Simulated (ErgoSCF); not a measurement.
# C4H5N (pyrrole): KT3/STO-2G

Aim: the energy difference between two shapes of C4H5N (pyrrole) at KT3/STO-2G, from 2 runs. 

The results are computed with ErgoSCF 3.8.

4 further runs of the same task are left out: 4 set aside as unsound or not needed.

**Experimental background.**

Electron energy loss spectroscopy of the gas, at a resolution of 18 meV, places the N-H stretch $\nu_1$, the stiffest mode, at 437 meV and the N-H out-of-plane bend $\nu_{16}$, the softest, at 59 meV [2]. The C-H out-of-plane bends $\nu_{11}$, $\nu_{13}$ and $\nu_{14}$ form a group centred near 89 meV [2], a value for the unresolved group and not for a separately resolved mode. The stretch is an anharmonic fundamental, and a harmonic calculation should come out higher by roughly 20 meV.

Excitation curves of the vibrations in the same experiment show temporary anion resonances centred at about 2.45 eV, assigned to $\pi_1^*(b_1)$, and 3.5 eV, assigned to $\pi_2^*(a_2)$ [2]. These are electron attachment energies above the vacuum level; they lie in the continuum and are not to be equated with virtual orbital energies.

The positron binding energy is $165 \pm 10$ meV, from energy-resolved annihilation in the gas, where binding shifts the C-H stretch resonance down to a peak near 0.2 eV [1]. Significant annihilation also occurs over a broad range without fundamental modes, which makes the fit less certain [1].

Sources

[1] "Positron annihilation and binding in aromatic and other ring molecules" (2023, arXiv:2312.02779)
[2] "Coupling of distant parts of pyrrole molecule through virtual and resonant states" (2022, arXiv:2208.13539)

This is context; the session makes no direct comparison.

**1. Starting point**

The species is C4H5N (10 atoms), meant as a singlet with charge 0. As SMILES, `c1cc[nH]c1`. The coordinates come from a PBE0-D4/def2-TZVP relaxation.

Bond lengths: C1–C2 1.417 Å, C2–C3 1.371 Å, C3–N4 1.363 Å, C1–C5 1.371 Å, N4–C5 1.363 Å, C1–H6 1.079 Å, C2–H7 1.079 Å, C3–H8 1.078 Å, N4–H9 1.003 Å, C5–H10 1.078 Å. Some angles: C1–C2–C3 107.3°, C2–C1–C5 107.3°, C2–C3–N4 107.7°, C3–N4–C5 110.0°, C1–C5–N4 107.7°, C1–C2–H7 126.9°, C3–C2–H7 125.7°, C2–C1–H6 126.9°, C5–C1–H6 125.7°, C2–C3–H8 131.0°.

**2. The energy at KT3/STO-2G**

Contents of input.ego:

```
set_nthreads(1)
molecule_inline Angstrom
C  0.384600 0.594100 -0.956400
C  0.750200 -0.724400 -0.589800
C  0.090300 -1.022300 0.574600
N  -0.655400 0.066100 0.918400
C  -0.486100 1.056300 -0.003400
H  0.721300 1.143400 -1.821400
H  1.421500 -1.381800 -1.119400
H  0.092400 -1.914300 1.179700
H  -1.241900 0.129000 1.729700
H  -0.993800 2.002600 0.090700
EOF
scf.max_number_of_iterations = 150
scf.output_mulliken_pop = 1
spin_polarization = 0
use_6_d_functions = 1
scf.use_diagonalization = 1
tmpdir = "."
basis = "STO-2G"
XC.type = "HiCu"
run "KT3"
```

Launch:

```
ergo input.ego
```

The program printed:

```text
INMA ERGO version 3.8
INMA reading input from file input.ego
INMA C (charge=6.0) 0.726789 1.122686 -1.807334
INMA C (charge=6.0) 1.417673 -1.368918 -1.114560
INMA C (charge=6.0) 0.170642 -1.931867 1.085837
INMA N (charge=7.0) -1.238527 0.124911 1.735524
INMA C (charge=6.0) -0.918596 1.996118 -0.006425
INMA H (charge=1.0) 1.363059 2.160713 -3.441947
INMA H (charge=1.0) 2.686246 -2.611224 -2.115359
INMA H (charge=1.0) 0.174611 -3.617503 2.229310
INMA H (charge=1.0) -2.346851 0.243775 3.268659
INMA H (charge=1.0) -1.878010 3.784366 0.171398
INMA  max_number_of_iterations := 150
INMA  output_mulliken_pop := 1
INMA  spin_polarization := 0
INMA  use_6_d_functions := 1
INMA  use_diagonalization := 1
INMA  basis := STO-2G
INMA Basis really set to STO-2G
INMA  type := HiCu
INMA running KT3
INDF      This is a DFT calculation of type: KT3
INDF Weighted mixed functional:
INDF                      OPTX:   -0.92545
INDF                       LYP:    0.86441
INDF                        KT:   -0.00400
INDF                    Slater:    1.09200
INMA Running KT3
INSC SCF_general constructor, number of basis functions: 30
INSC Min internuclear distance:      1.89552 a.u.  =      1.00307 Angstrom
INSC Max internuclear distance:      8.18323 a.u.  =      4.33038 Angstrom
INSC Euclidean norm of overlap matrix =          2.56618423260  (acc 1.49e-08)
INSC Euclidean norm of invCholFactor after truncation =          2.52284472268
INSC Beginning of SCF cycle 1
INDF Analytical integral over starting box: 36.0000000000000213162821
INDF Electrons:  35.9999881  -3e-07: xc energy -26.039948 (serial)
INSC nuclearEnergy, energy_2el, energy = 161.734863, 209.564050, -164.716057
INSC Energy   1 =       -164.71605669426
INSC maxabs FDS-SDF is     6.04
INDE E_HOMO =         -0.36287755128
INDE E_LUMO =         -0.17770235377
INSC Beginning of SCF cycle 2
INDF Electrons:  35.9999797  -6e-07: xc energy -34.422747 (serial)
INSC nuclearEnergy, energy_2el, energy = 161.734863, 237.036642, -203.538079
INSC Energy   2 =       -203.53807877544
INSC maxabs FDS-SDF is    0.435
INSC using DIIS to get combined Fock matrix, number of iters used for DIIS:  2
INDE E_HOMO =          0.23347146589
INDE E_LUMO =          0.32688515437
INSC Beginning of SCF cycle 3
INDF Electrons:  35.9999702  -8e-07: xc energy -33.340306 (serial)
INSC nuclearEnergy, energy_2el, energy = 161.734863, 219.941172, -202.470573
INSC Energy   3 =       -202.47057327743  ( diff      1.067505498004152 )
INSC maxabs FDS-SDF is    0.509
INSC restarting DIIS because energy did not improve.
INSC mixing best Fock matrix so far with next one, stepLength =   0.400000
INDE E_HOMO =         -0.16994151477
INDE E_LUMO =          0.06418990648
INSC Beginning of SCF cycle 4
INDF Electrons:  35.9999743  -7e-07: xc energy -33.798397 (serial)
INSC nuclearEnergy, energy_2el, energy = 161.734863, 229.409730, -204.691994
INSC Energy   4 =       -204.69199391517  ( diff     -1.153915139730998 )
INSC maxabs FDS-SDF is    0.118
INSC mixing best Fock matrix so far with next one, stepLength =   0.400000
INSC increased steplength by factor 1.1, stepLength =   0.440000
INDE E_HOMO =         -0.11823383911
INDE E_LUMO =          0.11308598946
INSC Beginning of SCF cycle 5
INDF Electrons:  35.9999752  -7e-07: xc energy -33.666519 (serial)
INSC nuclearEnergy, energy_2el, energy = 161.734863, 227.508595, -204.813978
INSC Energy   5 =       -204.81397799257  ( diff     -0.121984077399247 )
INSC maxabs FDS-SDF is   0.0466
INSC mixing best Fock matrix so far with next one, stepLength =   0.440000
INSC increased steplength by factor 1.1, stepLength =   0.484000
INDE E_HOMO =         -0.09631823250
INDE E_LUMO =          0.14289311310
INSC Beginning of SCF cycle 6
INDF Electrons:  35.9999747  -7e-07: xc energy -33.603917 (serial)
INSC nuclearEnergy, energy_2el, energy = 161.734863, 226.732721, -204.826739
INSC Energy   6 =       -204.82673895086  ( diff     -0.012760958295360 )
INSC maxabs FDS-SDF is   0.0238
INSC mixing best Fock matrix so far with next one, stepLength =   0.484000
INSC increased steplength by factor 1.1, stepLength =   0.532400
INDE E_HOMO =         -0.09428088149
INDE E_LUMO =          0.14520030217
INSC Beginning of SCF cycle 7
INDF Electrons:  35.9999748  -7e-07: xc energy -33.587616 (serial)
INSC nuclearEnergy, energy_2el, energy = 161.734863, 226.596532, -204.828726
INSC Energy   7 =       -204.82872625599  ( diff     -0.001987305126931 )
INSC maxabs FDS-SDF is   0.0126
INSC mixing best Fock matrix so far with next one, stepLength =   0.532400
INSC increased steplength by factor 1.1, stepLength =   0.585640
INDE E_HOMO =         -0.09483290309
INDE E_LUMO =          0.14724705259
INSC Beginning of SCF cycle 8
INDF Electrons:  35.9999748  -7e-07: xc energy -33.575226 (serial)
INSC nuclearEnergy, energy_2el, energy = 161.734863, 226.529585, -204.829148
INSC Energy   8 =       -204.82914822774  ( diff     -0.000421971749347 )
INSC maxabs FDS-SDF is  0.00547
INSC using DIIS to get combined Fock matrix, number of iters used for DIIS:  1
INDE E_HOMO =         -0.09728588984
INDE E_LUMO =          0.14447951575
INSC Beginning of SCF cycle 9
INDF Electrons:  35.9999748  -7e-07: xc energy -33.571968 (serial)
INSC nuclearEnergy, energy_2el, energy = 161.734863, 226.554953, -204.829018
INSC Energy   9 =       -204.82901801535  ( diff      0.000130212390957 )
INSC maxabs FDS-SDF is  0.00629
INSC restarting DIIS because energy did not improve.
INSC mixing best Fock matrix so far with next one, stepLength =   0.585640
INDE E_HOMO =         -0.09626239766
INDE E_LUMO =          0.14561580311
INSC Beginning of SCF cycle 10
INDF Electrons:  35.9999748  -7e-07: xc energy -33.573315 (serial)
INSC nuclearEnergy, energy_2el, energy = 161.734863, 226.544399, -204.829241
INSC Energy  10 =       -204.82924123998  ( diff     -0.000093012246282 )
INSC maxabs FDS-SDF is  0.00251
INSC mixing best Fock matrix so far with next one, stepLength =   0.585640
INSC increased steplength by factor 1.1, stepLength =   0.644204
INDE E_HOMO =         -0.09648964448
INDE E_LUMO =          0.14639551817
INSC Beginning of SCF cycle 11
INDF Electrons:  35.9999748  -7e-07: xc energy -33.569895 (serial)
INSC nuclearEnergy, energy_2el, energy = 161.734863, 226.526645, -204.829267
INSC Energy  11 =       -204.82926703407  ( diff     -0.000025794086810 )
INSC maxabs FDS-SDF is  0.00199
INSC mixing best Fock matrix so far with next one, stepLength =   0.644204
INSC increased steplength by factor 1.1, stepLength =   0.708624
INDE E_HOMO =         -0.09697069379
INDE E_LUMO =          0.14537902581
INSC Beginning of SCF cycle 12
INDF Electrons:  35.9999748  -7e-07: xc energy -33.570818 (serial)
INSC nuclearEnergy, energy_2el, energy = 161.734863, 226.541462, -204.829269
INSC Energy  12 =       -204.82926917218  ( diff     -0.000002138111540 )
INSC maxabs FDS-SDF is  0.00201
INSC mixing best Fock matrix so far with next one, stepLength =   0.708624
INSC increased steplength by factor 1.1, stepLength =   0.779487
INDE E_HOMO =         -0.09678384555
INDE E_LUMO =          0.14633463002
INSC Beginning of SCF cycle 13
INDF Electrons:  35.9999748  -7e-07: xc energy -33.568763 (serial)
INSC nuclearEnergy, energy_2el, energy = 161.734863, 226.524703, -204.829257
INSC Energy  13 =       -204.82925727923  ( diff      0.000011892949033 )
INSC maxabs FDS-SDF is  0.00239
INSC restarting DIIS because energy did not improve.
INSC changing stepLength from   0.779487 to   0.389743
INSC mixing best Fock matrix so far with next one, stepLength =   0.389743
INDE E_HOMO =         -0.09686629788
INDE E_LUMO =          0.14590237658
INSC Beginning of SCF cycle 14
INDF Electrons:  35.9999748  -7e-07: xc energy -33.569683 (serial)
INSC nuclearEnergy, energy_2el, energy = 161.734863, 226.532213, -204.829296
INSC Energy  14 =       -204.82929627869  ( diff     -0.000027106505627 )
INSC maxabs FDS-SDF is 0.000414
INSC mixing best Fock matrix so far with next one, stepLength =   0.389743
INSC increased steplength by factor 1.1, stepLength =   0.428718
INDE E_HOMO =         -0.09692758340
INDE E_LUMO =          0.14577359059
INSC Beginning of SCF cycle 15
INDF Electrons:  35.9999748  -7e-07: xc energy -33.569799 (serial)
INSC nuclearEnergy, energy_2el, energy = 161.734863, 226.534078, -204.829298
INSC Energy  15 =       -204.82929751138  ( diff     -0.000001232689669 )
INSC maxabs FDS-SDF is 0.000127
INSC mixing best Fock matrix so far with next one, stepLength =   0.428718
INSC increased steplength by factor 1.1, stepLength =   0.471590
INDE E_HOMO =         -0.09694010368
INDE E_LUMO =          0.14579015542
INSC Beginning of SCF cycle 16
INDF Electrons:  35.9999748  -7e-07: xc energy -33.569693 (serial)
INSC nuclearEnergy, energy_2el, energy = 161.734863, 226.533614, -204.829298
INSC Energy  16 =       -204.82929758300  ( diff     -0.000000071618501 )
INSC maxabs FDS-SDF is 6.69e-05
INSC mixing best Fock matrix so far with next one, stepLength =   0.471590
INSC increased steplength by factor 1.1, stepLength =   0.518748
INDE E_HOMO =         -0.09695504378
INDE E_LUMO =          0.14577466791
INSC Beginning of SCF cycle 17
INDF Electrons:  35.9999748  -7e-07: xc energy -33.569673 (serial)
INSC nuclearEnergy, energy_2el, energy = 161.734863, 226.533754, -204.829298
INSC Energy  17 =       -204.82929759580  ( diff     -0.000000012799262 )
INSC maxabs FDS-SDF is 3.69e-05
INSC mixing best Fock matrix so far with next one, stepLength =   0.518748
INSC increased steplength by factor 1.1, stepLength =   0.570623
INDE E_HOMO =         -0.09696080880
INDE E_LUMO =          0.14577600027
INSC Beginning of SCF cycle 18
INDF Electrons:  35.9999748  -7e-07: xc energy -33.569644 (serial)
INSC nuclearEnergy, energy_2el, energy = 161.734863, 226.533664, -204.829298
INSC Energy  18 =       -204.82929759896  ( diff     -0.000000003164473 )
INSC maxabs FDS-SDF is 1.66e-05
INSC using DIIS to get combined Fock matrix, number of iters used for DIIS:  1
INDE E_HOMO =         -0.09696888379
INDE E_LUMO =          0.14576715406
INSC Beginning of SCF cycle 19
INDF Electrons:  35.9999748  -7e-07: xc energy -33.569635 (serial)
INSC nuclearEnergy, energy_2el, energy = 161.734863, 226.533749, -204.829298
INSC Energy  19 =       -204.82929759811  ( diff      0.000000000849866 )
INSC maxabs FDS-SDF is 1.68e-05
INSC restarting DIIS because energy did not improve.
INSC mixing best Fock matrix so far with next one, stepLength =   0.570623
INDE E_HOMO =         -0.09696541652
INDE E_LUMO =          0.14577095234
INSC Beginning of SCF cycle 20
INDF Electrons:  35.9999748  -7e-07: xc energy -33.569639 (serial)
INSC nuclearEnergy, energy_2el, energy = 161.734863, 226.533713, -204.829298
INSC Energy  20 =       -204.82929759971  ( diff     -0.000000000752550 )
INSC maxabs FDS-SDF is 7.64e-06
INSC mixing best Fock matrix so far with next one, stepLength =   0.570623
INSC increased steplength by factor 1.1, stepLength =   0.627686
INDE E_HOMO =         -0.09696630792
INDE E_LUMO =          0.14577264669
INSC Beginning of SCF cycle 21
INDF Electrons:  35.9999748  -7e-07: xc energy -33.569630 (serial)
INSC nuclearEnergy, energy_2el, energy = 161.734863, 226.533669, -204.829298
INSC Energy  21 =       -204.82929759992  ( diff     -0.000000000210377 )
INSC maxabs FDS-SDF is 4.71e-06
INSC mixing best Fock matrix so far with next one, stepLength =   0.627686
INSC increased steplength by factor 1.1, stepLength =   0.690454
INDE E_HOMO =         -0.09696762173
INDE E_LUMO =          0.14577019072
INSC Beginning of SCF cycle 22
INDF Electrons:  35.9999748  -7e-07: xc energy -33.569632 (serial)
INSC nuclearEnergy, energy_2el, energy = 161.734863, 226.533703, -204.829298
INSC Energy  22 =       -204.82929759996  ( diff     -0.000000000036437 )
INSC maxabs FDS-SDF is 4.49e-06
INSC mixing best Fock matrix so far with next one, stepLength =   0.690454
INSC increased steplength by factor 1.1, stepLength =   0.759500
INDE E_HOMO =         -0.09696731603
INDE E_LUMO =          0.14577221886
INSC Beginning of SCF cycle 23
INDF Electrons:  35.9999748  -7e-07: xc energy -33.569627 (serial)
INSC nuclearEnergy, energy_2el, energy = 161.734863, 226.533666, -204.829298
INSC Energy  23 =       -204.82929759992  ( diff      0.000000000041098 )
INSC maxabs FDS-SDF is  5.1e-06
INSC restarting DIIS because energy did not improve.
INSC changing stepLength from   0.759500 to   0.379750
INSC mixing best Fock matrix so far with next one, stepLength =   0.379750
INDE E_HOMO =         -0.09696745359
INDE E_LUMO =          0.14577130619
INSC Beginning of SCF cycle 24
INDF Electrons:  35.9999748  -7e-07: xc energy -33.569629 (serial)
INSC nuclearEnergy, energy_2el, energy = 161.734863, 226.533683, -204.829298
INSC Energy  24 =       -204.82929760010  ( diff     -0.000000000137561 )
INSC maxabs FDS-SDF is 7.87e-07
INSC mixing best Fock matrix so far with next one, stepLength =   0.379750
INSC increased steplength by factor 1.1, stepLength =   0.417725
INDE E_HOMO =         -0.09696761275
INDE E_LUMO =          0.14577104432
INSC Beginning of SCF cycle 25
INDF Electrons:  35.9999748  -7e-07: xc energy -33.569629 (serial)
INSC nuclearEnergy, energy_2el, energy = 161.734863, 226.533686, -204.829298
INSC Energy  25 =       -204.82929760010  ( diff     -0.000000000003695 )
INSC maxabs FDS-SDF is 4.32e-07
INSC mixing best Fock matrix so far with next one, stepLength =   0.417725
INSC increased steplength by factor 1.1, stepLength =   0.459497
INDE E_HOMO =         -0.09696766954
INDE E_LUMO =          0.14577105165
INSC Beginning of SCF cycle 26
INDF Electrons:  35.9999748  -7e-07: xc energy -33.569629 (serial)
INSC nuclearEnergy, energy_2el, energy = 161.734863, 226.533686, -204.829298
INSC Energy  26 =       -204.82929760010  ( diff     -0.000000000001705 )
INSC maxabs FDS-SDF is 2.41e-07
INSC mixing best Fock matrix so far with next one, stepLength =   0.459497
INSC increased steplength by factor 1.1, stepLength =   0.505447
INDE E_HOMO =         -0.09696771665
INDE E_LUMO =          0.14577101666
INSC Beginning of SCF cycle 27
INDF Electrons:  35.9999748  -7e-07: xc energy -33.569629 (serial)
INSC nuclearEnergy, energy_2el, energy = 161.734863, 226.533686, -204.829298
INSC Energy  27 =       -204.82929760010  ( diff      0.000000000000000 )
INSC maxabs FDS-SDF is 1.32e-07
RESC CONVERGED after  27 iterations.
RESC FINAL ENERGY:       -204.82929760010
TISC Main SCF loop took     13.11 usr cpu s       0.19 sys cpu s      13.44 wall s
INSC SCF: dipole_moment_x [atomic units] =      -0.47303256
INSC SCF: dipole_moment_y [atomic units] =       0.05078873
INSC SCF: dipole_moment_z [atomic units] =       0.65429893
INSC Sum of Mulliken charges (electrons):      36.0000000
INSC Mulliken charge of atom 0 =      -0.0952197
INSC Mulliken charge of atom 1 =      -0.0951817
INSC Mulliken charge of atom 2 =      -0.0046947
INSC Mulliken charge of atom 3 =      -0.2179039
INSC Mulliken charge of atom 4 =      -0.0046811
INSC Mulliken charge of atom 5 =       0.0491146
INSC Mulliken charge of atom 6 =       0.0491016
INSC Mulliken charge of atom 7 =       0.0566232
INSC Mulliken charge of atom 8 =       0.2062219
INSC Mulliken charge of atom 9 =       0.0566198
INSC Sum of Mulliken atomic charges:       0.0000000
```

It took 14 s on 1 thread of Arm Neoverse N1, shared host; peak memory 0.26 GiB.

(Part 1 of 2 ends here.)
